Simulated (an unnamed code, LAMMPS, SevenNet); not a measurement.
## Ladder of methods for the cohesive energy of hcp Ti

Reference value: 4.88 eV/atom (measured, static lattice: zero-point vibration energy added; as tabulated in Mejia-Rodriguez and Trickey (2018), arXiv:1807.09216).

| level (code) | value (eV/atom) | cell (Å³/atom) | error (eV/atom) |
|---|---|---|---|
| Lennard-Jones uff-vdw (LAMMPS) | 0.01 | 20.77 | -4.87 |
| SevenNet-l3i5 | 4.74 | 17.37 | -0.14 |
| LDA (unnamed code) | 6.45 | 16.10 | +1.57 |
| PBE (unnamed code) | 5.28 | 17.39 | +0.40 |
| PBEsol (unnamed code) | 5.83 | 16.73 | +0.95 |
| r²SCAN (unnamed code) | 4.67 | 17.31 | -0.21 |
| B3LYP (VWN-RPA form) (unnamed code) | 3.41 | 17.43 | -1.47 |
| HSE06 (unnamed code) | 4.19 | 17.19 | -0.69 |
| PBE0 (unnamed code) | 4.19 | 17.17 | -0.69 |
| r²SCAN0 (unnamed code) | 4.04 | 17.15 | -0.84 |
| r²SCANh (unnamed code) | 4.27 | 17.26 | -0.61 |

Leaving aside Lennard-Jones uff-vdw (doubt noted below), SevenNet-l3i5 (doubt noted below), B3LYP (VWN-RPA form) (doubt noted below), HSE06 (doubt noted below), PBE0 (doubt noted below), r²SCAN0 (doubt noted below), r²SCANh (doubt noted below): Closest of the ranked levels: r²SCAN (-0.21 eV/atom). Among them LDA (+1.57 eV/atom) misses by most. Within 0.5 eV/atom: PBE, r²SCAN.

Free atoms are spin-polarised, in the lowest state found; at levels without +SOC their spin–orbit coupling is left out. With PBE, PBEsol and r²SCAN that state of the Ti atom is a quintet (4 μB), and with LDA it has fractional occupations (about 3.3 μB), whereas the real atom's ground state is a triplet (3d²4s²); the errors include this difference.  Lennard-Jones uff-vdw: this is a force field's van der Waals term alone, without bonds or charges. SevenNet-l3i5: free atoms can lie outside what these potentials were trained on. B3LYP (VWN-RPA form), HSE06, PBE0, r²SCAN0, r²SCANh: the free atom's electronic state is in doubt. Each level is taken at its own relaxed cell. Cutoffs and k meshes differ between the levels. The unnamed code's density-functional and Hartree–Fock values are scalar-relativistic unless marked +SOC, with PAW data made under PBE.

Machine-learned potentials (SevenNet-l3i5) are trained on DFT data: a solid inside that data is no test of them.

Differences are worked out from the printed values.

The unnamed code is a first-principles code.
